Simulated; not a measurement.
# The lithium atom (doublet): density functionals in cc-pVDZ, part 2 of 2

Gaussian basis; cc-pVDZ, all electrons in the functionals, frozen cores in the correlation of double hybrids and RPA. The steps go on from the part before.

## 15. wB97M-V (unrestricted)

in.yaml reads:

```yaml
crystal:
  periodic: [false, false, false]
  atoms:
    - {symbol: Li, position_ang: [0.000000, 0.000000, 0.000000]}
basis:
  gaussian: {orbitals: cc-pVDZ}
magnetization: {spin_polarized: true, initial_magnetization: 1}
hamiltonian: {xc: {name: wB97M-V}}
output: {orbitals: {seedname: orbitals}}
```

On the command line:

```bash
$ dft run in.yaml --threads 1 --pin off --events-out ev --progress --plain --max-ram 2393MiB
```

Output:

```text
Functional definition: wB97M-V
  name "wB97M-V"
  cite "Mardirossian & Head-Gordon, J. Chem. Phys. 144, 214110 (2016) doi:10.1063/1.4952647"
  cite "Becke, J. Chem. Phys. 107, 8554 (1997) doi:10.1063/1.475007"
  cite "Vydrov & Van Voorhis, J. Chem. Phys. 133, 244103 (2010) doi:10.1063/1.3521275"
  # Of w^i u^j: cxij and so on, Table III.
  parameter omega = 0.3/bohr
  parameter cx = 0.15
  parameter cx01 = 1.007
  parameter cx10 = 0.259
  parameter css00 = 0.443
  parameter css04 = -1.437
  parameter css10 = -4.535
  parameter css20 = -3.390
  parameter css43 = 4.278
  parameter cos00 = 1.000
  parameter cos10 = 1.358
  parameter cos20 = 2.924
  parameter cos21 = -8.812
  parameter cos60 = -1.390
  parameter cos61 = 9.142
  parameter b = 6.0
  parameter c = 0.01
  gx(w, u) = 1 - cx + cx01*u + cx10*w
  gss(w, u) = css00 + css04*u^4 + css10*w + css20*w^2 + css43*w^4*u^3
  gos(w, u) = cos00 + cos10*w + (cos20 + cos21*u)*w^2 + (cos60 + cos61*u)*w^6
  exchange = spin_sum(e_x_unif_sr(omega)*gx(b97_w, b97_u_x)) + cx*exact_x_sr(omega) + exact_x_lr(omega)
  correlation = spin_sum(e_c_pw_mod_same_spin*gss(b97_w, b97_u_same))
      + integral(e_c_pw_mod_opposite_spin*gos(b97_w_opposite, b97_u_opposite)) + vv10(b, c)
125 factors; their error is unknown
52 factors; integrals over basis functions are off by at most 1.0e-4 eV
mean field evaluation 1: about -203.2993 eV, gradient 2.1e-1 eV
mean field evaluation 2: about -203.2994 eV, gradient 2.0e-1 eV
mean field evaluation 4: about -203.2932 eV, gradient 3.3e-2 eV
mean field evaluation 8: about -203.2932 eV, gradient 4.5e-5 eV
mean field -203.29321123 eV, -7.4708877156 hartree, gradient 4.5e-5 eV, S^2 0.750002; 0 other end points of the search recorded, 0 dependent functions left out
reference -203.29323905 eV, -7.4708887379 hartree; 2, 1 occupied and 12, 13 virtual orbitals, 125 factors
Total energy: -203.29323905 eV, -7.4708887379 hartree
```

It took 0.39 s on 1 thread of AMD EPYC 9R45, shared host.

From the report: ⟨S²⟩ of the determinant 0.750 (pure doublet: 0.75).

## 16. HSE06 (unrestricted)

Changes to in.yaml since step 15:

```diff
@@ -7,3 +7,2 @@
 magnetization: {spin_polarized: true, initial_magnetization: 1}
-hamiltonian: {xc: {name: wB97M-V}}
-output: {orbitals: {seedname: orbitals}}
+hamiltonian: {xc: {name: HSE06}}
```

The command is unchanged.

Output:

```text
Functional definition: HSE06
  name "HSE06"
  cite "Heyd, Scuseria & Ernzerhof, J. Chem. Phys. 118, 8207 (2003) doi:10.1063/1.1564060"
  cite "Krukau, Vydrov, Izmaylov & Scuseria, J. Chem. Phys. 125, 224106 (2006) doi:10.1063/1.2404663"
  cite "Heyd & Scuseria, J. Chem. Phys. 120, 7274 (2004) doi:10.1063/1.1668634"
  cite "Ernzerhof & Perdew, J. Chem. Phys. 109, 3313 (1998) doi:10.1063/1.476928"
  cite "Perdew, Burke & Ernzerhof, Phys. Rev. Lett. 77, 3865 (1996) doi:10.1103/PhysRevLett.77.3865"
  parent pbe
  parameter a = 0.25
  parameter omega = 0.11/bohr
  # The whole range is PBE's own exchange, as in plane waves. The composition of these papers is wPBEh.
  exchange = pbe_x - a*pbe_x_sr(omega) + a*exact_x_sr(omega)
  correlation = pbe_c
125 factors; their error is unknown
19 factors; integrals over basis functions are off by at most 1.4e-4 eV
mean field evaluation 1: about -203.1372 eV, gradient 2.0e-1 eV
mean field evaluation 2: about -203.1372 eV, gradient 2.0e-1 eV
mean field evaluation 4: about -203.1324 eV, gradient 2.5e-2 eV
mean field evaluation 8: about -203.1324 eV, gradient 6.2e-6 eV
mean field -203.13236489 eV, -7.4649767216 hartree, gradient 6.2e-6 eV, S^2 0.750000; 0 other end points of the search recorded, 0 dependent functions left out
reference -203.13239898 eV, -7.4649779743 hartree; 2, 1 occupied and 12, 13 virtual orbitals, 125 factors
Total energy: -203.13239898 eV, -7.4649779743 hartree
```

It took 0.18 s on 1 thread of AMD EPYC 9R45, shared host.

From the report: ⟨S²⟩ of the determinant 0.750 (pure doublet: 0.75).

## 17. B2PLYP (unrestricted)

Changes to in.yaml since step 16:

```diff
@@ -7,2 +7,3 @@
 magnetization: {spin_polarized: true, initial_magnetization: 1}
-hamiltonian: {xc: {name: HSE06}}
+hamiltonian: {xc: {name: B2PLYP}}
+correlation: {electrons: outside_noble_gas}
```

Launched as before.

Output:

```text
Functional definition: B2PLYP
  name "B2PLYP"
  cite "Grimme, J. Chem. Phys. 124, 034108 (2006) doi:10.1063/1.2148954"
  cite "Becke, Phys. Rev. A 38, 3098 (1988) doi:10.1103/PhysRevA.38.3098"
  cite "Lee, Yang & Parr, Phys. Rev. B 37, 785 (1988) doi:10.1103/PhysRevB.37.785"
  parameter a = 0.53
  parameter c = 0.27
  exchange = (1 - a)*b88_x + a*exact_x
  correlation = (1 - c)*lyp_c + c*(mp2_os + mp2_ss)
70 factors; integrals over basis functions are off by at most 1.6e-4 eV
mean field evaluation 1: about -203.2255 eV, gradient 4.4e-1 eV
mean field evaluation 2: about -203.2252 eV, gradient 4.4e-1 eV
mean field evaluation 4: about -203.2342 eV, gradient 1.7e-3 eV
mean field evaluation 8: about -203.2341 eV, gradient 5.6e-7 eV
mean field -203.23411613 eV, -7.4687160109 hartree, gradient 8.9e-7 eV, S^2 0.750001; 0 other end points of the search recorded, 0 dependent functions left out
1 core orbitals not correlated: weight in the atoms' cores, before any rotation towards them, 1.000 or more for the frozen orbitals, at most 0.000 for the correlated occupied ones
reference -203.23422542 eV, -7.4687200269 hartree; 1, 0 occupied and 12, 13 virtual orbitals, 70 factors
second order 0.00000000 eV of doubles, -0.00000000 eV of singles
Total energy: -203.23422542 eV, -7.4687200269 hartree
```

Wall time 0.12 s (1 thread of AMD EPYC 9R45, shared host).

From the report: ⟨S²⟩ of the determinant 0.750 (pure doublet: 0.75).

## 18. PBE-QIDH (unrestricted)

Changes to in.yaml since step 17:

```diff
@@ -7,3 +7,3 @@
 magnetization: {spin_polarized: true, initial_magnetization: 1}
-hamiltonian: {xc: {name: B2PLYP}}
+hamiltonian: {xc: {name: PBE-QIDH}}
 correlation: {electrons: outside_noble_gas}
```

Same command.

Output:

```text
Functional definition: PBE-QIDH
  name "PBE-QIDH"
  cite "Brémond, Sancho-García, Pérez-Jiménez & Adamo, J. Chem. Phys. 141, 031101 (2014) doi:10.1063/1.4890314"
  cite "Perdew, Burke & Ernzerhof, Phys. Rev. Lett. 77, 3865 (1996) doi:10.1103/PhysRevLett.77.3865"
  parameter a = 3^(-1/3)
  parameter c = 1/3
  exchange = (1 - a)*pbe_x + a*exact_x
  correlation = (1 - c)*pbe_c + c*(mp2_os + mp2_ss)
70 factors; integrals over basis functions are off by at most 1.6e-4 eV
mean field evaluation 1: about -202.9674 eV, gradient 5.3e-1 eV
mean field evaluation 2: about -202.9673 eV, gradient 5.3e-1 eV
mean field evaluation 4: about -202.9814 eV, gradient 1.6e-3 eV
mean field evaluation 8: about -202.9812 eV, gradient 7.2e-6 eV
mean field -202.98122449 eV, -7.4594224145 hartree, gradient 5.0e-8 eV, S^2 0.750001; 0 other end points of the search recorded, 0 dependent functions left out
1 core orbitals not correlated: weight in the atoms' cores, before any rotation towards them, 1.000 or more for the frozen orbitals, at most 0.000 for the correlated occupied ones
reference -202.98123492 eV, -7.4594227976 hartree; 1, 0 occupied and 12, 13 virtual orbitals, 70 factors
second order 0.00000000 eV of doubles, -0.00000000 eV of singles
Total energy: -202.98123492 eV, -7.4594227976 hartree
```

Wall time 0.12 s (1 thread of AMD EPYC 9R45, shared host).

From the report: ⟨S²⟩ of the determinant 0.750 (pure doublet: 0.75).

## 19. RPA-PBE

in.yaml reads:

```yaml
crystal:
  periodic: [false, false, false]
  atoms:
    - {symbol: Li, position_ang: [0.000000, 0.000000, 0.000000]}
basis:
  gaussian: {orbitals: cc-pVDZ}
magnetization: {spin_polarized: true, initial_magnetization: 1}
hamiltonian: {xc: {name: PBE}}
correlation: {method: rpa, electrons: outside_noble_gas}
```

Launched as before.

Output:

```text
Functional definition: PBE
  name "PBE"
  cite "Perdew, Burke & Ernzerhof, Phys. Rev. Lett. 77, 3865 (1996) doi:10.1103/PhysRevLett.77.3865"
  parent pbe
  parameter kappa = 0.804
  parameter beta = 0.06672455060314922
  exchange = pbe_x(kappa = kappa, mu = beta*pi^2/3)
  correlation = pbe_c(beta = beta)
70 factors; integrals over basis functions are off by at most 1.6e-4 eV
mean field evaluation 1: about -203.0093 eV, gradient 1.5e-1 eV
mean field evaluation 2: about -203.0076 eV, gradient 1.2e-1 eV
mean field evaluation 4: about -203.0081 eV, gradient 6.3e-3 eV
mean field evaluation 8: about -203.0081 eV, gradient 2.5e-6 eV
mean field -203.00810726 eV, -7.4604103380 hartree, gradient 2.5e-6 eV, S^2 0.750000; 0 other end points of the search recorded, 0 dependent functions left out
1 core orbitals not correlated: weight in the atoms' cores, before any rotation towards them, 1.000 or more for the frozen orbitals, at most 0.000 for the correlated occupied ones
reference -202.23085799 eV, -7.4318469543 hartree; 1, 0 occupied and 12, 13 virtual orbitals, 70 factors
Total energy: -202.78051646 eV, -7.4520465304 hartree
```

It took 0.12 s on 1 thread of AMD EPYC 9R45, shared host.

From the report: ⟨S²⟩ of the determinant 0.750 (pure doublet: 0.75).

## 20. Side by side

| functional | energy (eV) | ⟨S²⟩ | time |
| --- | --- | --- | --- |
| SPW92 | -199.7494 | 0.750 | 0.09 s |
| PBE | -203.0081 | 0.750 | 0.12 s |
| BLYP | -203.5524 | 0.750 | 0.12 s |
| revPBE | -203.6857 | 0.750 | 0.12 s |
| r2SCAN | -203.5086 | 0.750 | 0.27 s |
| B97M-V | -204.2701 | 0.750 | 0.36 s |
| PBE0 | -203.1650 | 0.750 | 0.12 s |
| B3LYP | -203.8518 | 0.750 | 0.15 s |
| r2SCANh | -203.5061 | 0.750 | 0.27 s |
| r2SCAN0 | -203.5026 | 0.750 | 0.27 s |
| BHLYP | -203.6228 | 0.750 | 0.12 s |
| CAM-B3LYP | -203.2627 | 0.750 | 0.15 s |
| wB97X-V | -203.4878 | 0.750 | 0.39 s |
| wB97M-V | -203.2932 | 0.750 | 0.39 s |
| HSE06 | -203.1324 | 0.750 | 0.18 s |
| B2PLYP | -203.2342 | 0.750 | 0.12 s |
| PBE-QIDH | -202.9812 | 0.750 | 0.12 s |
| RPA-PBE | -202.7805 | 0.750 | 0.12 s |

Orbital levels of the runs that wrote orbitals: PBE HOMO -3.24, LUMO -1.36 eV; PBE0 HOMO -3.84, LUMO -0.83 eV; wB97M-V HOMO -4.74, LUMO 0.34 eV.

## 21. Summary of results

This closing draws on all 2 parts.

```
                quantity                         value
spread of total energies                        4.5 eV
       quickest, slowest  SPW92 0.09 s, wB97X-V 0.39 s
```

**Reading.** Total energies of different functionals can't be ranked; only differences within one functional count. These atomic energies are the zero for atomisation energies at the same level.
